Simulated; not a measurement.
**AlBH (quartet): B3LYP, wB97M-V over a scan of the distance B1–Al2, 6-31G**

Aim: run AlBH (quartet) with these functionals over a scan of the distance B1–Al2, and hold them against the top wave-function level at the same points.

Computed with an electronic-structure code, Gaussian basis. Level: 6-31G, all electrons in the functionals.

The runs, in order: B3LYP, wB97M-V, at 1.569 Å; 1.782 Å; 1.941 Å; 2.171 Å; 2.321 Å; 2.720 Å; 3.141 Å; 3.529 Å; 4.184 Å; 5.129 Å; 6.508 Å.

26 further runs of the same task are left out: 22 that didn't finish, 4 set aside as unsound or not needed.

**1. The system**

The geometry derives from a PBE0/def2-TZVP stationary point (not a proven minimum). One bond is set to the value named and the two fragments are kept rigid.

3 atoms, charge 0, spin multiplicity 4.

Atoms are counted from 1 here; the program's logs count them from 0.

Bond lengths: B1–Al2 1.941 Å, B1–H3 1.185 Å. Angles: Al2–B1–H3 180.0°.

No dispersion term is added; wB97M-V holds VV10 nonlocal correlation. B3LYP takes the VWN-RPA correlation.

The geometry shown and the zero of energy belong to the point 1.941 Å. The yardstick, FCI, and other wave-function levels (R restricted, U unrestricted, valence and pair active spaces) come from earlier runs.

**2. B3LYP, 1.569 Å**

File in.yaml:

```yaml
crystal:
  periodic: [false, false, false]
  atoms:
    - {symbol: B, position_ang: [0.000000, 0.000000, 0.127967]}
    - {symbol: Al, position_ang: [0.000000, 0.000000, -1.441033]}
    - {symbol: H, position_ang: [0.000000, 0.000000, 1.313067]}
basis:
  gaussian: {orbitals: 6-31G}
magnetization: {spin_polarized: true, initial_magnetization: 3}
hamiltonian: {xc: {name: B3LYP}}
```

The run is started by

```bash
> dft run in.yaml --threads 1 --pin off --events-out ev --progress --plain --max-ram 2393MiB
```

Log:

```text
Functional definition: B3LYP
  name "B3LYP"
  cite "Stephens, Devlin, Chabalowski & Frisch, J. Phys. Chem. 98, 11623 (1994) doi:10.1021/j100096a001"
  cite "Becke, Phys. Rev. A 38, 3098 (1988) doi:10.1103/PhysRevA.38.3098"
  cite "Lee, Yang & Parr, Phys. Rev. B 37, 785 (1988) doi:10.1103/PhysRevB.37.785"
  cite "Vosko, Wilk & Nusair, Can. J. Phys. 58, 1200 (1980) doi:10.1139/p80-159"
  parameter a0 = 0.2
  parameter ax = 0.72
  parameter ac = 0.81
  exchange = (1 - a0 - ax)*slater_x + ax*b88_x + a0*exact_x
  correlation = (1 - ac)*vwn_rpa_c + ac*lyp_c
296 factors; integrals over basis functions are off by at most 2.2e-4 eV
mean field evaluation 1: about -7279.7908 eV, gradient 1.9e1 eV
mean field evaluation 2: about -7275.7753 eV, gradient 2.6e1 eV
mean field evaluation 4: about -7282.8248 eV, gradient 3.2e-1 eV
mean field evaluation 8: about -7282.8580 eV, gradient 2.1e-2 eV
mean field evaluation 16: about -7282.8580 eV, gradient 1.8e-5 eV
mean field -7282.85800760 eV, -267.6400952809 hartree, gradient 1.8e-5 eV, S^2 3.752488; 0 other end points of the search recorded, 0 dependent functions left out
reference -7282.85818840 eV, -267.6401019250 hartree; 11, 8 occupied and 13, 16 virtual orbitals, 296 factors
Total energy: -7282.85818840 eV, -267.6401019250 hartree
```

Wall time 0.79 s (1 thread of Arm Neoverse V1, shared host).

From the report: ⟨S²⟩ of the determinant 3.752 (pure quartet: 3.75).

**3. B3LYP, 1.782 Å**

File in.yaml:

```yaml
crystal:
  periodic: [false, false, false]
  atoms:
    - {symbol: B, position_ang: [0.000000, 0.000000, 0.198967]}
    - {symbol: Al, position_ang: [0.000000, 0.000000, -1.583033]}
    - {symbol: H, position_ang: [0.000000, 0.000000, 1.384067]}
basis:
  gaussian: {orbitals: 6-31G}
magnetization: {spin_polarized: true, initial_magnetization: 3}
hamiltonian: {xc: {name: B3LYP}}
```

The command is unchanged.

Log, cut to the lines that bear on the results:

```text
Functional definition: B3LYP
  name "B3LYP"
  cite "Stephens, Devlin, Chabalowski & Frisch, J. Phys. Chem. 98, 11623 (1994) doi:10.1021/j100096a001"
  cite "Becke, Phys. Rev. A 38, 3098 (1988) doi:10.1103/PhysRevA.38.3098"
  cite "Lee, Yang & Parr, Phys. Rev. B 37, 785 (1988) doi:10.1103/PhysRevB.37.785"
  cite "Vosko, Wilk & Nusair, Can. J. Phys. 58, 1200 (1980) doi:10.1139/p80-159"
[...]
296 factors; integrals over basis functions are off by at most 2.4e-4 eV
[...]
mean field -7284.74013962 eV, -267.7092623566 hartree, gradient 3.4e-5 eV, S^2 3.752891; 0 other end points of the search recorded, 0 dependent functions left out
reference -7284.74032170 eV, -267.7092690480 hartree; 11, 8 occupied and 13, 16 virtual orbitals, 296 factors
Total energy: -7284.74032170 eV, -267.7092690480 hartree
```

It took 0.91 s on 1 thread of Arm Neoverse V1, shared host.

From the report: ⟨S²⟩ of the determinant 3.753 (pure quartet: 3.75).

**4. B3LYP, 1.941 Å**

File in.yaml:

```yaml
crystal:
  periodic: [false, false, false]
  atoms:
    - {symbol: B, position_ang: [0.000000, 0.000000, 0.251900]}
    - {symbol: Al, position_ang: [0.000000, 0.000000, -1.688900]}
    - {symbol: H, position_ang: [0.000000, 0.000000, 1.437000]}
basis:
  gaussian: {orbitals: 6-31G}
magnetization: {spin_polarized: true, initial_magnetization: 3}
hamiltonian: {xc: {name: B3LYP}}
```

Launched as before.

Log, cut to the lines that bear on the results:

```text
Functional definition: B3LYP
  name "B3LYP"
  cite "Stephens, Devlin, Chabalowski & Frisch, J. Phys. Chem. 98, 11623 (1994) doi:10.1021/j100096a001"
  cite "Becke, Phys. Rev. A 38, 3098 (1988) doi:10.1103/PhysRevA.38.3098"
  cite "Lee, Yang & Parr, Phys. Rev. B 37, 785 (1988) doi:10.1103/PhysRevB.37.785"
  cite "Vosko, Wilk & Nusair, Can. J. Phys. 58, 1200 (1980) doi:10.1139/p80-159"
[...]
296 factors; integrals over basis functions are off by at most 2.5e-4 eV
[...]
mean field -7285.08690117 eV, -267.7220056087 hartree, gradient 9.7e-6 eV, S^2 3.753651; 0 other end points of the search recorded, 0 dependent functions left out
reference -7285.08708281 eV, -267.7220122837 hartree; 11, 8 occupied and 13, 16 virtual orbitals, 296 factors
Total energy: -7285.08708281 eV, -267.7220122837 hartree
```

It took 0.88 s on 1 thread of Arm Neoverse V1, shared host.

From the report: ⟨S²⟩ of the determinant 3.754 (pure quartet: 3.75).

**5. B3LYP, 2.171 Å**

File in.yaml:

```yaml
crystal:
  periodic: [false, false, false]
  atoms:
    - {symbol: B, position_ang: [0.000000, 0.000000, 0.328633]}
    - {symbol: Al, position_ang: [0.000000, 0.000000, -1.842367]}
    - {symbol: H, position_ang: [0.000000, 0.000000, 1.513733]}
basis:
  gaussian: {orbitals: 6-31G}
magnetization: {spin_polarized: true, initial_magnetization: 3}
hamiltonian: {xc: {name: B3LYP}}
```

Launched as before.

Log, cut to the lines that bear on the results:

```text
Functional definition: B3LYP
  name "B3LYP"
  cite "Stephens, Devlin, Chabalowski & Frisch, J. Phys. Chem. 98, 11623 (1994) doi:10.1021/j100096a001"
  cite "Becke, Phys. Rev. A 38, 3098 (1988) doi:10.1103/PhysRevA.38.3098"
  cite "Lee, Yang & Parr, Phys. Rev. B 37, 785 (1988) doi:10.1103/PhysRevB.37.785"
  cite "Vosko, Wilk & Nusair, Can. J. Phys. 58, 1200 (1980) doi:10.1139/p80-159"
[...]
296 factors; integrals over basis functions are off by at most 2.5e-4 eV
[...]
mean field -7284.83865810 eV, -267.7128828441 hartree, gradient 1.2e-5 eV, S^2 3.756006; 1 other end points of the search recorded, 0 dependent functions left out
reference -7284.83883984 eV, -267.7128895229 hartree; 11, 8 occupied and 13, 16 virtual orbitals, 296 factors
Total energy: -7284.83883984 eV, -267.7128895229 hartree
```

Wall time 0.92 s (1 thread of Arm Neoverse V1, shared host).

From the report: ⟨S²⟩ of the determinant 3.756 (pure quartet: 3.75).

From 1.941 Å: +24.0 kJ/mol.

**6. B3LYP, 2.321 Å**

File in.yaml:

```yaml
crystal:
  periodic: [false, false, false]
  atoms:
    - {symbol: B, position_ang: [0.000000, 0.000000, 0.378633]}
    - {symbol: Al, position_ang: [0.000000, 0.000000, -1.942367]}
    - {symbol: H, position_ang: [0.000000, 0.000000, 1.563733]}
basis:
  gaussian: {orbitals: 6-31G}
magnetization: {spin_polarized: true, initial_magnetization: 3}
hamiltonian: {xc: {name: B3LYP}}
```

Launched as before.

Log, cut to the lines that bear on the results:

```text
Functional definition: B3LYP
  name "B3LYP"
  cite "Stephens, Devlin, Chabalowski & Frisch, J. Phys. Chem. 98, 11623 (1994) doi:10.1021/j100096a001"
  cite "Becke, Phys. Rev. A 38, 3098 (1988) doi:10.1103/PhysRevA.38.3098"
  cite "Lee, Yang & Parr, Phys. Rev. B 37, 785 (1988) doi:10.1103/PhysRevB.37.785"
  cite "Vosko, Wilk & Nusair, Can. J. Phys. 58, 1200 (1980) doi:10.1139/p80-159"
[...]
296 factors; integrals over basis functions are off by at most 2.5e-4 eV
[...]
mean field -7284.46890020 eV, -267.6992944919 hartree, gradient 6.9e-6 eV, S^2 3.758498; 1 other end points of the search recorded, 0 dependent functions left out
reference -7284.46908227 eV, -267.6993011831 hartree; 11, 8 occupied and 13, 16 virtual orbitals, 296 factors
Total energy: -7284.46908227 eV, -267.6993011831 hartree
```

Run time: 0.87 s. Hardware: 1 thread of Arm Neoverse V1, shared host.

From the report: ⟨S²⟩ of the determinant 3.758 (pure quartet: 3.75).

From 1.941 Å: +59.6 kJ/mol.

**7. B3LYP, 2.720 Å**

File in.yaml:

```yaml
crystal:
  periodic: [false, false, false]
  atoms:
    - {symbol: B, position_ang: [0.000000, 0.000000, 0.511633]}
    - {symbol: Al, position_ang: [0.000000, 0.000000, -2.208367]}
    - {symbol: H, position_ang: [0.000000, 0.000000, 1.696733]}
basis:
  gaussian: {orbitals: 6-31G}
magnetization: {spin_polarized: true, initial_magnetization: 3}
hamiltonian: {xc: {name: B3LYP}}
```

Launched as before.

Log, cut to the lines that bear on the results:

```text
Functional definition: B3LYP
  name "B3LYP"
  cite "Stephens, Devlin, Chabalowski & Frisch, J. Phys. Chem. 98, 11623 (1994) doi:10.1021/j100096a001"
  cite "Becke, Phys. Rev. A 38, 3098 (1988) doi:10.1103/PhysRevA.38.3098"
  cite "Lee, Yang & Parr, Phys. Rev. B 37, 785 (1988) doi:10.1103/PhysRevB.37.785"
  cite "Vosko, Wilk & Nusair, Can. J. Phys. 58, 1200 (1980) doi:10.1139/p80-159"
[...]
296 factors; integrals over basis functions are off by at most 2.5e-4 eV
[...]
mean field -7283.42936152 eV, -267.6610921500 hartree, gradient 4.4e-6 eV, S^2 3.762185; 1 other end points of the search recorded, 0 dependent functions left out
reference -7283.42954575 eV, -267.6610989206 hartree; 11, 8 occupied and 13, 16 virtual orbitals, 296 factors
Total energy: -7283.42954575 eV, -267.6610989206 hartree
```

It took 1.1 s on 1 thread of Arm Neoverse V1, shared host.

From the report: ⟨S²⟩ of the determinant 3.762 (pure quartet: 3.75).

From 1.941 Å: +159.9 kJ/mol.

**8. B3LYP, 3.141 Å**

File in.yaml:

```yaml
crystal:
  periodic: [false, false, false]
  atoms:
    - {symbol: B, position_ang: [0.000000, 0.000000, 0.651967]}
    - {symbol: Al, position_ang: [0.000000, 0.000000, -2.489033]}
    - {symbol: H, position_ang: [0.000000, 0.000000, 1.837067]}
basis:
  gaussian: {orbitals: 6-31G}
magnetization: {spin_polarized: true, initial_magnetization: 3}
hamiltonian: {xc: {name: B3LYP}}
```

Launched as before.

Log, cut to the lines that bear on the results:

```text
Functional definition: B3LYP
  name "B3LYP"
  cite "Stephens, Devlin, Chabalowski & Frisch, J. Phys. Chem. 98, 11623 (1994) doi:10.1021/j100096a001"
  cite "Becke, Phys. Rev. A 38, 3098 (1988) doi:10.1103/PhysRevA.38.3098"
  cite "Lee, Yang & Parr, Phys. Rev. B 37, 785 (1988) doi:10.1103/PhysRevB.37.785"
  cite "Vosko, Wilk & Nusair, Can. J. Phys. 58, 1200 (1980) doi:10.1139/p80-159"
[...]
296 factors; integrals over basis functions are off by at most 2.6e-4 eV
[...]
mean field -7282.66087496 eV, -267.6328507899 hartree, gradient 1.1e-5 eV, S^2 3.756490; 12 other end points of the search recorded, 0 dependent functions left out
reference -7282.66106887 eV, -267.6328579158 hartree; 11, 8 occupied and 13, 16 virtual orbitals, 296 factors
Total energy: -7282.66106887 eV, -267.6328579158 hartree
```

Run time: 4.2 s. Hardware: 1 thread of Arm Neoverse V1, shared host.

From the report: ⟨S²⟩ of the determinant 3.756 (pure quartet: 3.75).

From 1.941 Å: +234.1 kJ/mol.

**9. B3LYP, 3.529 Å**

File in.yaml:

```yaml
crystal:
  periodic: [false, false, false]
  atoms:
    - {symbol: B, position_ang: [0.000000, 0.000000, 0.781300]}
    - {symbol: Al, position_ang: [0.000000, 0.000000, -2.747700]}
    - {symbol: H, position_ang: [0.000000, 0.000000, 1.966400]}
basis:
  gaussian: {orbitals: 6-31G}
magnetization: {spin_polarized: true, initial_magnetization: 3}
hamiltonian: {xc: {name: B3LYP}}
```

The command is unchanged.

Log, cut to the lines that bear on the results:

```text
Functional definition: B3LYP
  name "B3LYP"
  cite "Stephens, Devlin, Chabalowski & Frisch, J. Phys. Chem. 98, 11623 (1994) doi:10.1021/j100096a001"
  cite "Becke, Phys. Rev. A 38, 3098 (1988) doi:10.1103/PhysRevA.38.3098"
  cite "Lee, Yang & Parr, Phys. Rev. B 37, 785 (1988) doi:10.1103/PhysRevB.37.785"
  cite "Vosko, Wilk & Nusair, Can. J. Phys. 58, 1200 (1980) doi:10.1139/p80-159"
[...]
296 factors; integrals over basis functions are off by at most 2.6e-4 eV
[...]
mean field -7282.30972346 eV, -267.6199462102 hartree, gradient 1.0e-5 eV, S^2 3.752650; 8 other end points of the search recorded, 0 dependent functions left out
reference -7282.30992082 eV, -267.6199534631 hartree; 11, 8 occupied and 13, 16 virtual orbitals, 296 factors
Total energy: -7282.30992082 eV, -267.6199534631 hartree
```

It took 2.7 s on 1 thread of Arm Neoverse V1, shared host.

From the report: ⟨S²⟩ of the determinant 3.753 (pure quartet: 3.75).

From 1.941 Å: +268.0 kJ/mol.

**10. B3LYP, 4.184 Å**

File in.yaml:

```yaml
crystal:
  periodic: [false, false, false]
  atoms:
    - {symbol: B, position_ang: [0.000000, 0.000000, 0.999633]}
    - {symbol: Al, position_ang: [0.000000, 0.000000, -3.184367]}
    - {symbol: H, position_ang: [0.000000, 0.000000, 2.184733]}
basis:
  gaussian: {orbitals: 6-31G}
magnetization: {spin_polarized: true, initial_magnetization: 3}
hamiltonian: {xc: {name: B3LYP}}
```

Launched as before.

Log, cut to the lines that bear on the results:

```text
Functional definition: B3LYP
  name "B3LYP"
  cite "Stephens, Devlin, Chabalowski & Frisch, J. Phys. Chem. 98, 11623 (1994) doi:10.1021/j100096a001"
  cite "Becke, Phys. Rev. A 38, 3098 (1988) doi:10.1103/PhysRevA.38.3098"
  cite "Lee, Yang & Parr, Phys. Rev. B 37, 785 (1988) doi:10.1103/PhysRevB.37.785"
  cite "Vosko, Wilk & Nusair, Can. J. Phys. 58, 1200 (1980) doi:10.1139/p80-159"
[...]
296 factors; integrals over basis functions are off by at most 2.6e-4 eV
[...]
mean field -7282.09907266 eV, -267.6122049363 hartree, gradient 2.9e-6 eV, S^2 3.750667; 11 other end points of the search recorded, 0 dependent functions left out
reference -7282.09928891 eV, -267.6122128831 hartree; 11, 8 occupied and 13, 16 virtual orbitals, 296 factors
Total energy: -7282.09928891 eV, -267.6122128831 hartree
```

Run time: 3.3 s. Hardware: 1 thread of Arm Neoverse V1, shared host.

From the report: ⟨S²⟩ of the determinant 3.751 (pure quartet: 3.75).

From 1.941 Å: +288.3 kJ/mol.

**11. B3LYP, 5.129 Å**

File in.yaml:

```yaml
crystal:
  periodic: [false, false, false]
  atoms:
    - {symbol: B, position_ang: [0.000000, 0.000000, 1.314633]}
    - {symbol: Al, position_ang: [0.000000, 0.000000, -3.814367]}
    - {symbol: H, position_ang: [0.000000, 0.000000, 2.499733]}
basis:
  gaussian: {orbitals: 6-31G}
magnetization: {spin_polarized: true, initial_magnetization: 3}
hamiltonian: {xc: {name: B3LYP}}
```

Launched as before.

Log, cut to the lines that bear on the results:

```text
Functional definition: B3LYP
  name "B3LYP"
  cite "Stephens, Devlin, Chabalowski & Frisch, J. Phys. Chem. 98, 11623 (1994) doi:10.1021/j100096a001"
  cite "Becke, Phys. Rev. A 38, 3098 (1988) doi:10.1103/PhysRevA.38.3098"
  cite "Lee, Yang & Parr, Phys. Rev. B 37, 785 (1988) doi:10.1103/PhysRevB.37.785"
  cite "Vosko, Wilk & Nusair, Can. J. Phys. 58, 1200 (1980) doi:10.1139/p80-159"
[...]
296 factors; integrals over basis functions are off by at most 2.6e-4 eV
[...]
mean field -7282.03389647 eV, -267.6098097554 hartree, gradient 7.0e-6 eV, S^2 3.750342; 11 other end points of the search recorded, 0 dependent functions left out
reference -7282.03412568 eV, -267.6098181787 hartree; 11, 8 occupied and 13, 16 virtual orbitals, 296 factors
Total energy: -7282.03412568 eV, -267.6098181787 hartree
```

Run time: 4.7 s. Hardware: 1 thread of Arm Neoverse V1, shared host.

From the report: ⟨S²⟩ of the determinant 3.750 (pure quartet: 3.75).

From 1.941 Å: +294.6 kJ/mol.

**12. B3LYP, 6.508 Å**

File in.yaml:

```yaml
crystal:
  periodic: [false, false, false]
  atoms:
    - {symbol: B, position_ang: [0.000000, 0.000000, 1.774300]}
    - {symbol: Al, position_ang: [0.000000, 0.000000, -4.733700]}
    - {symbol: H, position_ang: [0.000000, 0.000000, 2.959400]}
basis:
  gaussian: {orbitals: 6-31G}
magnetization: {spin_polarized: true, initial_magnetization: 3}
hamiltonian: {xc: {name: B3LYP}}
```

Same command.

Log, cut to the lines that bear on the results:

```text
Functional definition: B3LYP
  name "B3LYP"
  cite "Stephens, Devlin, Chabalowski & Frisch, J. Phys. Chem. 98, 11623 (1994) doi:10.1021/j100096a001"
  cite "Becke, Phys. Rev. A 38, 3098 (1988) doi:10.1103/PhysRevA.38.3098"
  cite "Lee, Yang & Parr, Phys. Rev. B 37, 785 (1988) doi:10.1103/PhysRevB.37.785"
  cite "Vosko, Wilk & Nusair, Can. J. Phys. 58, 1200 (1980) doi:10.1139/p80-159"
[...]
296 factors; integrals over basis functions are off by at most 2.6e-4 eV
[...]
mean field -7282.02155492 eV, -267.6093562118 hartree, gradient 3.2e-6 eV, S^2 3.750297; 11 other end points of the search recorded, 0 dependent functions left out
reference -7282.02180733 eV, -267.6093654877 hartree; 11, 8 occupied and 13, 16 virtual orbitals, 296 factors
Total energy: -7282.02180733 eV, -267.6093654877 hartree
```

It took 4.7 s on 1 thread of Arm Neoverse V1, shared host.

From the report: ⟨S²⟩ of the determinant 3.750 (pure quartet: 3.75).

From 1.941 Å: +295.8 kJ/mol.

**13. wB97M-V, 1.569 Å**

File in.yaml:

```yaml
crystal:
  periodic: [false, false, false]
  atoms:
    - {symbol: B, position_ang: [0.000000, 0.000000, 0.127967]}
    - {symbol: Al, position_ang: [0.000000, 0.000000, -1.441033]}
    - {symbol: H, position_ang: [0.000000, 0.000000, 1.313067]}
basis:
  gaussian: {orbitals: 6-31G}
magnetization: {spin_polarized: true, initial_magnetization: 3}
hamiltonian: {xc: {name: wB97M-V}}
output: {forces: true, orbitals: {seedname: orbitals}}
```

Same command.

Log, cut to the lines that bear on the results:

```text
Functional definition: wB97M-V
  name "wB97M-V"
  cite "Mardirossian & Head-Gordon, J. Chem. Phys. 144, 214110 (2016) doi:10.1063/1.4952647"
  cite "Becke, J. Chem. Phys. 107, 8554 (1997) doi:10.1063/1.475007"
  cite "Vydrov & Van Voorhis, J. Chem. Phys. 133, 244103 (2010) doi:10.1063/1.3521275"
  # Of w^i u^j: cxij and so on, Table III.
[...]
  gx(w, u) = 1 - cx + cx01*u + cx10*w
  gss(w, u) = css00 + css04*u^4 + css10*w + css20*w^2 + css43*w^4*u^3
  gos(w, u) = cos00 + cos10*w + (cos20 + cos21*u)*w^2 + (cos60 + cos61*u)*w^6
[...]
      + integral(e_c_pw_mod_opposite_spin*gos(b97_w_opposite, b97_u_opposite)) + vv10(b, c)
296 factors; integrals over basis functions are off by at most 2.2e-4 eV
121 factors; integrals over basis functions are off by at most 3.9e-6 eV
[...]
mean field -7281.24812331 eV, -267.5809331243 hartree, gradient 3.9e-5 eV, S^2 3.751661; 0 other end points of the search recorded, 0 dependent functions left out
[...]
reference -7281.24815511 eV, -267.5809342929 hartree; 11, 8 occupied and 13, 16 virtual orbitals, 296 factors
Total energy: -7281.24815511 eV, -267.5809342929 hartree
Atom 0 at     0.000000     0.000000     0.127967 Å, force     0.000000    -0.000000    14.654722 eV/Å
Atom 1 at     0.000000     0.000000    -1.441033 Å, force     0.000000    -0.000000   -14.540020 eV/Å
Atom 2 at     0.000000     0.000000     1.313067 Å, force    -0.000000     0.000000    -0.114702 eV/Å
Dipole moment:    -0.000000    -0.000000    -0.257003 e Å
```

Run time: 4 s. Hardware: 1 thread of Arm Neoverse V1, shared host.

From the report: ⟨S²⟩ of the determinant 3.752 (pure quartet: 3.75).

**14. wB97M-V, 1.782 Å**

File in.yaml:

```yaml
crystal:
  periodic: [false, false, false]
  atoms:
    - {symbol: B, position_ang: [0.000000, 0.000000, 0.198967]}
    - {symbol: Al, position_ang: [0.000000, 0.000000, -1.583033]}
    - {symbol: H, position_ang: [0.000000, 0.000000, 1.384067]}
basis:
  gaussian: {orbitals: 6-31G}
magnetization: {spin_polarized: true, initial_magnetization: 3}
hamiltonian: {xc: {name: wB97M-V}}
output: {orbitals: {seedname: orbitals}}
```

Same command.

Log, cut to the lines that bear on the results:

```text
Functional definition: wB97M-V
  name "wB97M-V"
  cite "Mardirossian & Head-Gordon, J. Chem. Phys. 144, 214110 (2016) doi:10.1063/1.4952647"
  cite "Becke, J. Chem. Phys. 107, 8554 (1997) doi:10.1063/1.475007"
  cite "Vydrov & Van Voorhis, J. Chem. Phys. 133, 244103 (2010) doi:10.1063/1.3521275"
  # Of w^i u^j: cxij and so on, Table III.
[...]
  gx(w, u) = 1 - cx + cx01*u + cx10*w
  gss(w, u) = css00 + css04*u^4 + css10*w + css20*w^2 + css43*w^4*u^3
  gos(w, u) = cos00 + cos10*w + (cos20 + cos21*u)*w^2 + (cos60 + cos61*u)*w^6
[...]
      + integral(e_c_pw_mod_opposite_spin*gos(b97_w_opposite, b97_u_opposite)) + vv10(b, c)
296 factors; integrals over basis functions are off by at most 2.4e-4 eV
121 factors; integrals over basis functions are off by at most 4.6e-6 eV
[...]
mean field -7283.10738239 eV, -267.6492596354 hartree, gradient 5.6e-5 eV, S^2 3.752128; 0 other end points of the search recorded, 0 dependent functions left out
reference -7283.10741411 eV, -267.6492608009 hartree; 11, 8 occupied and 13, 16 virtual orbitals, 296 factors
Total energy: -7283.10741411 eV, -267.6492608009 hartree
```

Run time: 3.7 s. Hardware: 1 thread of Arm Neoverse V1, shared host.

From the report: ⟨S²⟩ of the determinant 3.752 (pure quartet: 3.75).

(Continued in part 2 of 2.)
